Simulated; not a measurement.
According to DFT-PBE with PAW potentials, TiOs in the CsCl type structure (Pm-3m) relaxes to a = 3.094 Å. Against the elements it lies at -700 meV/atom, with no fitted shifts.

Electronic character: metallic (no gap).

Measured, for comparison: ΔH_f (eV/atom) -0.71 [room temperature; 298 K; as given in Amanda Wang, Ryan Kingsbury, Matthew McDermott et al., Scientific Reports (2021), doi:10.1038/s41598-021-94550-5] against -0.70. The calculation is for a static lattice.

The first step of the workflow began from a Materials Project structure, measured or hypothetical; the Crystallography Open Database files this formula in space group No. 221, but the cells were not matched. Whether it is the stable phase at ambient conditions was not checked. Symmetry was held in the PBE relaxation; its stability against distortions is not shown here. No spin polarisation was allowed. The references are the lowest solids computed at this level, not always the standard phases. Spin–orbit coupling is left out wherever it is not named.

Potentials: the later of the program's two PAW sets.
